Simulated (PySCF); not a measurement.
C2H6S, triplet, at the geometry of the source list (a higher spin typed on purpose: for a closed-shell molecule this is an excited state), atoms displaced at random by about 0.03 Å a coordinate; TPSS/6-31G, gradient by finite differences run with PySCF.

Input for PySCF:
```python
from pyscf import gto, scf, dft

mol = gto.Mole()
mol.atom = '''
    C    -0.79067878    0.52705352    0.04408493
    C     0.05856276   -0.68383938   -0.09543935
    S     1.68680512   -0.48739400    0.67012651
    H    -1.80886796    0.35335325   -0.41973944
    H    -0.33819040    1.39352435   -0.37956682
    H    -0.98111204    0.72513163    1.13591441
    H    -0.35719085   -1.54644737    0.24217520
    H     0.31453303   -0.86782348   -1.17545185
    H     2.09256040    0.58321060    0.06486428
'''
mol.basis = '6-31g'
mol.spin = 2
mol.verbose = 4
mol.build()

mf = dft.UKS(mol)
mf.xc = 'tpss'
mf.conv_tol = 1e-11
mf.kernel()
scan, done = mf.as_scanner(), []
scan.scf_summary = {}
def energy(d):
    c = mol.atom_coords()
    c[8, 2] += d
    e = scan(mol.set_geom_(c, unit='Bohr', inplace=False))
    done.append(scan.converged)
    return e
h = 0.2
fd = (energy(h) - energy(-h)) / (2 * h)
print('dE/dx =', fd)
```

What the program printed (banner, timings and long lists left out):

```
PySCF version 2.14.0

[INPUT] verbose = 4
[INPUT] num. atoms = 9
[INPUT] num. electrons = 34
[INPUT] charge = 0
[INPUT] spin (= nelec alpha-beta = 2S) = 2
[INPUT] symmetry False subgroup None
[INPUT] Mole.unit = angstrom
[INPUT] Symbol           X                Y                Z      unit          X                Y                Z       unit  Magmom
[INPUT]  1 C     -0.790678780000   0.527053520000   0.044084930000 AA   -1.494166346705   0.995986805788   0.083308443921 Bohr   0.0
[INPUT]  2 C      0.058562760000  -0.683839380000  -0.095439350000 AA    0.110667577499  -1.292269141392  -0.180354233007 Bohr   0.0
[INPUT]  3 S      1.686805120000  -0.487394000000   0.670126510000 AA    3.187599702314  -0.921041174756   1.266355572711 Bohr   0.0
[INPUT]  4 H     -1.808867960000   0.353353250000  -0.419739440000 AA   -3.418265039901   0.667740867725  -0.793192585278 Bohr   0.0
[INPUT]  5 H     -0.338190400000   1.393524350000  -0.379566820000 AA   -0.639087233957   2.633379369413  -0.717277335772 Bohr   0.0
[INPUT]  6 H     -0.981112040000   0.725131630000   1.135914410000 AA   -1.854033053113   1.370300184959   2.146567135847 Bohr   0.0
[INPUT]  7 H     -0.357190850000  -1.546447370000   0.242175200000 AA   -0.674992880701  -2.922361995354   0.457644802162 Bohr   0.0
[INPUT]  8 H      0.314533030000  -0.867823480000  -1.175451850000 AA    0.594381283830  -1.639948701667  -2.221282069113 Bohr   0.0
[INPUT]  9 H      2.092560400000   0.583210600000   0.064864280000 AA    3.954366055110   1.102108306943   0.122575724467 Bohr   0.0

nuclear repulsion = 108.757971027716
number of shells = 29
number of NR pGTOs = 114
number of NR cGTOs = 43
basis = 6-31g
ecp = {}

******** <class 'pyscf.dft.uks.UKS'> ********
method = UKS
initial guess = minao
damping factor = 0
level_shift factor = 0
DIIS = <class 'pyscf.scf.diis.CDIIS'>
diis_start_cycle = 1
diis_space = 8
diis_damp = 0
SCF conv_tol = 1e-11
SCF conv_tol_grad = None
SCF max_cycles = 50
direct_scf = True
direct_scf_tol = 1e-13
number electrons alpha = 18  beta = 16
XC library pyscf.dft.libxc version 7.1.2
    S. Lehtola, C. Steigemann, M. J. T. Oliveira, and M. A. L. Marques,  SoftwareX 7, 1–5 (2018)
XC functionals = tpss
    J. Tao, J. P. Perdew, V. N. Staroverov, and G. E. Scuseria,  Phys. Rev. Lett. 91, 146401 (2003)
    J. P. Perdew, J. Tao, V. N. Staroverov, and G. E. Scuseria,  J. Chem. Phys. 120, 6898 (2004)
    J. Tao, J. P. Perdew, V. N. Staroverov, and G. E. Scuseria,  Phys. Rev. Lett. 91, 146401 (2003)
    J. P. Perdew, J. Tao, V. N. Staroverov, and G. E. Scuseria,  J. Chem. Phys. 120, 6898 (2004)
radial grids:
    Treutler-Ahlrichs [JCP 102, 346 (1995); DOI:10.1063/1.469408] (M4) radial grids

becke partition: Becke, JCP 88, 2547 (1988); DOI:10.1063/1.454033
pruning grids: <function nwchem_prune>
grids dens level: 3
symmetrized grids: False
atomic radii adjust function: <function treutler_atomic_radii_adjust>
small_rho_cutoff = 0
Set gradient conv threshold to 3.16228e-06
tot grids = 105968
init E= -478.053936508785

cycle= 1 E= -477.686260266795  delta_E= 0.368  |g|= 0.314  |ddm|= 4.35

cycle= 2 E= -477.393443306391  delta_E= 0.293  |g|= 0.711  |ddm|= 6.04

cycle= 3 E= -477.740359547683  delta_E= -0.347  |g|= 0.0827  |ddm|= 5.71

cycle= 4 E= -477.745608937357  delta_E= -0.00525  |g|= 0.0487  |ddm|= 1.56

cycle= 5 E= -477.747175511872  delta_E= -0.00157  |g|= 0.0149  |ddm|= 0.228

cycle= 6 E= -477.747299230578  delta_E= -0.000124  |g|= 0.00841  |ddm|= 0.134

cycle= 7 E= -477.747342731281  delta_E= -4.35e-05  |g|= 0.00249  |ddm|= 0.039

cycle= 8 E= -477.747345327321  delta_E= -2.6e-06  |g|= 0.00199  |ddm|= 0.0502

cycle= 9 E= -477.747348226603  delta_E= -2.9e-06  |g|= 0.00053  |ddm|= 0.0045

cycle= 10 E= -477.747348449696  delta_E= -2.23e-07  |g|= 6.31e-05  |ddm|= 0.00406

cycle= 11 E= -477.747348453463  delta_E= -3.77e-09  |g|= 1.16e-05  |ddm|= 0.000619

cycle= 12 E= -477.747348453623  delta_E= -1.6e-10  |g|= 5.53e-06  |ddm|= 9.3e-05

cycle= 13 E= -477.747348453649  delta_E= -2.59e-11  |g|= 2.23e-06  |ddm|= 4.61e-05

cycle= 14 E= -477.747348453653  delta_E= -4.43e-12  |g|= 5.87e-07  |ddm|= 1.42e-05

Extra cycle  E= -477.747348453654  delta_E= -5.68e-13  |g|= 1e-06  |ddm|= 1.27e-05
converged SCF energy = -477.747348453654  <S^2> = 2.001778  2S+1 = 3.0011851
Create scanner for <class 'pyscf.dft.uks.UKS'>

WARN: Mole.unit (angstrom) is changed to Bohr

New geometry
   1 C     -0.790678780000   0.527053520000   0.044084930000 AA   -1.494166346705   0.995986805788   0.083308443921 Bohr
   2 C      0.058562760000  -0.683839380000  -0.095439350000 AA    0.110667577499  -1.292269141392  -0.180354233007 Bohr
   3 S      1.686805120000  -0.487394000000   0.670126510000 AA    3.187599702314  -0.921041174756   1.266355572711 Bohr
   4 H     -1.808867960000   0.353353250000  -0.419739440000 AA   -3.418265039901   0.667740867725  -0.793192585278 Bohr
   5 H     -0.338190400000   1.393524350000  -0.379566820000 AA   -0.639087233957   2.633379369413  -0.717277335772 Bohr
   6 H     -0.981112040000   0.725131630000   1.135914410000 AA   -1.854033053113   1.370300184959   2.146567135847 Bohr
   7 H     -0.357190850000  -1.546447370000   0.242175200000 AA   -0.674992880701  -2.922361995354   0.457644802162 Bohr
   8 H      0.314533030000  -0.867823480000  -1.175451850000 AA    0.594381283830  -1.639948701667  -2.221282069113 Bohr
   9 H      2.092560400000   0.583210600000   0.170699722184 AA    3.954366055110   1.102108306943   0.322575724467 Bohr

******** <class 'pyscf.scf.hf.UKS_Scanner'> ********
method = UKS_Scanner
initial guess = minao
damping factor = 0
level_shift factor = 0
DIIS = <class 'pyscf.scf.diis.CDIIS'>
diis_start_cycle = 1
diis_space = 8
diis_damp = 0
SCF conv_tol = 1e-11
SCF conv_tol_grad = None
SCF max_cycles = 50
direct_scf = True
direct_scf_tol = 1e-13
number electrons alpha = 18  beta = 16
XC library pyscf.dft.libxc version 7.1.2
    S. Lehtola, C. Steigemann, M. J. T. Oliveira, and M. A. L. Marques,  SoftwareX 7, 1–5 (2018)
XC functionals = tpss
    J. Tao, J. P. Perdew, V. N. Staroverov, and G. E. Scuseria,  Phys. Rev. Lett. 91, 146401 (2003)
    J. P. Perdew, J. Tao, V. N. Staroverov, and G. E. Scuseria,  J. Chem. Phys. 120, 6898 (2004)
    J. Tao, J. P. Perdew, V. N. Staroverov, and G. E. Scuseria,  Phys. Rev. Lett. 91, 146401 (2003)
    J. P. Perdew, J. Tao, V. N. Staroverov, and G. E. Scuseria,  J. Chem. Phys. 120, 6898 (2004)
radial grids:
    Treutler-Ahlrichs [JCP 102, 346 (1995); DOI:10.1063/1.469408] (M4) radial grids

becke partition: Becke, JCP 88, 2547 (1988); DOI:10.1063/1.454033
pruning grids: <function nwchem_prune>
grids dens level: 3
symmetrized grids: False
atomic radii adjust function: <function treutler_atomic_radii_adjust>
small_rho_cutoff = 0
Set gradient conv threshold to 3.16228e-06
tot grids = 105968
init E= -477.746448500787

cycle= 1 E= -477.733523877245  delta_E= 0.0129  |g|= 0.0485  |ddm|= 1.96

cycle= 2 E= -477.728860110112  delta_E= 0.00466  |g|= 0.0941  |ddm|= 1.19

cycle= 3 E= -477.734895580129  delta_E= -0.00604  |g|= 0.0202  |ddm|= 1.46

cycle= 4 E= -477.73512482494  delta_E= -0.000229  |g|= 0.0099  |ddm|= 0.0524

cycle= 5 E= -477.735200411933  delta_E= -7.56e-05  |g|= 0.0031  |ddm|= 0.149

cycle= 6 E= -477.735208554778  delta_E= -8.14e-06  |g|= 0.000919  |ddm|= 0.0446

cycle= 7 E= -477.735209255221  delta_E= -7e-07  |g|= 0.000205  |ddm|= 0.0194

cycle= 8 E= -477.735209297768  delta_E= -4.25e-08  |g|= 5.79e-05  |ddm|= 0.00244

cycle= 9 E= -477.73520930205  delta_E= -4.28e-09  |g|= 1.18e-05  |ddm|= 0.000622

cycle= 10 E= -477.735209302263  delta_E= -2.14e-10  |g|= 2.52e-06  |ddm|= 0.000194

cycle= 11 E= -477.735209302276  delta_E= -1.25e-11  |g|= 7e-07  |ddm|= 8.57e-05

cycle= 12 E= -477.735209302276  delta_E= -1.14e-13  |g|= 3.13e-07  |ddm|= 6.42e-06

Extra cycle  E= -477.735209302275  delta_E= 3.41e-13  |g|= 4.65e-07  |ddm|= 7.72e-06
converged SCF energy = -477.735209302275  <S^2> = 2.0022957  2S+1 = 3.0015301

WARN: Mole.unit (angstrom) is changed to Bohr

New geometry
   1 C     -0.790678780000   0.527053520000   0.044084930000 AA   -1.494166346705   0.995986805788   0.083308443921 Bohr
   2 C      0.058562760000  -0.683839380000  -0.095439350000 AA    0.110667577499  -1.292269141392  -0.180354233007 Bohr
   3 S      1.686805120000  -0.487394000000   0.670126510000 AA    3.187599702314  -0.921041174756   1.266355572711 Bohr
   4 H     -1.808867960000   0.353353250000  -0.419739440000 AA   -3.418265039901   0.667740867725  -0.793192585278 Bohr
   5 H     -0.338190400000   1.393524350000  -0.379566820000 AA   -0.639087233957   2.633379369413  -0.717277335772 Bohr
   6 H     -0.981112040000   0.725131630000   1.135914410000 AA   -1.854033053113   1.370300184959   2.146567135847 Bohr
   7 H     -0.357190850000  -1.546447370000   0.242175200000 AA   -0.674992880701  -2.922361995354   0.457644802162 Bohr
   8 H      0.314533030000  -0.867823480000  -1.175451850000 AA    0.594381283830  -1.639948701667  -2.221282069113 Bohr
   9 H      2.092560400000   0.583210600000  -0.040971162184 AA    3.954366055110   1.102108306943  -0.077424275533 Bohr

******** <class 'pyscf.scf.hf.UKS_Scanner'> ********
method = UKS_Scanner
initial guess = minao
damping factor = 0
level_shift factor = 0
DIIS = <class 'pyscf.scf.diis.CDIIS'>
diis_start_cycle = 1
diis_space = 8
diis_damp = 0
SCF conv_tol = 1e-11
SCF conv_tol_grad = None
SCF max_cycles = 50
direct_scf = True
direct_scf_tol = 1e-13
number electrons alpha = 18  beta = 16
XC library pyscf.dft.libxc version 7.1.2
    S. Lehtola, C. Steigemann, M. J. T. Oliveira, and M. A. L. Marques,  SoftwareX 7, 1–5 (2018)
XC functionals = tpss
    J. Tao, J. P. Perdew, V. N. Staroverov, and G. E. Scuseria,  Phys. Rev. Lett. 91, 146401 (2003)
    J. P. Perdew, J. Tao, V. N. Staroverov, and G. E. Scuseria,  J. Chem. Phys. 120, 6898 (2004)
    J. Tao, J. P. Perdew, V. N. Staroverov, and G. E. Scuseria,  Phys. Rev. Lett. 91, 146401 (2003)
    J. P. Perdew, J. Tao, V. N. Staroverov, and G. E. Scuseria,  J. Chem. Phys. 120, 6898 (2004)
radial grids:
    Treutler-Ahlrichs [JCP 102, 346 (1995); DOI:10.1063/1.469408] (M4) radial grids

becke partition: Becke, JCP 88, 2547 (1988); DOI:10.1063/1.454033
pruning grids: <function nwchem_prune>
grids dens level: 3
symmetrized grids: False
atomic radii adjust function: <function treutler_atomic_radii_adjust>
small_rho_cutoff = 0
Set gradient conv threshold to 3.16228e-06
tot grids = 105968
init E= -477.723929889105

cycle= 1 E= -477.749298276266  delta_E= -0.0254  |g|= 0.13  |ddm|= 4.18

cycle= 2 E= -477.69588771575  delta_E= 0.0534  |g|= 0.297  |ddm|= 3.73

cycle= 3 E= -477.761741481368  delta_E= -0.0659  |g|= 0.0235  |ddm|= 2.94

cycle= 4 E= -477.761874140979  delta_E= -0.000133  |g|= 0.0241  |ddm|= 0.666

cycle= 5 E= -477.762372645243  delta_E= -0.000499  |g|= 0.00457  |ddm|= 0.114

cycle= 6 E= -477.762389302639  delta_E= -1.67e-05  |g|= 0.00121  |ddm|= 0.0124

cycle= 7 E= -477.762390244588  delta_E= -9.42e-07  |g|= 0.000401  |ddm|= 0.00503

cycle= 8 E= -477.762390335216  delta_E= -9.06e-08  |g|= 0.000177  |ddm|= 0.00154

cycle= 9 E= -477.762390359935  delta_E= -2.47e-08  |g|= 3.54e-05  |ddm|= 0.000748

cycle= 10 E= -477.762390360972  delta_E= -1.04e-09  |g|= 1.14e-05  |ddm|= 0.000173

cycle= 11 E= -477.762390361099  delta_E= -1.27e-10  |g|= 3.94e-06  |ddm|= 5.53e-05

cycle= 12 E= -477.762390361114  delta_E= -1.55e-11  |g|= 1.83e-06  |ddm|= 3e-05

cycle= 13 E= -477.762390361116  delta_E= -1.36e-12  |g|= 5.84e-07  |ddm|= 1.65e-05

Extra cycle  E= -477.762390361117  delta_E= -1.59e-12  |g|= 7.61e-07  |ddm|= 2.26e-05
converged SCF energy = -477.762390361117  <S^2> = 2.002582  2S+1 = 3.0017208
dE/dx = 0.06795264710447668
```
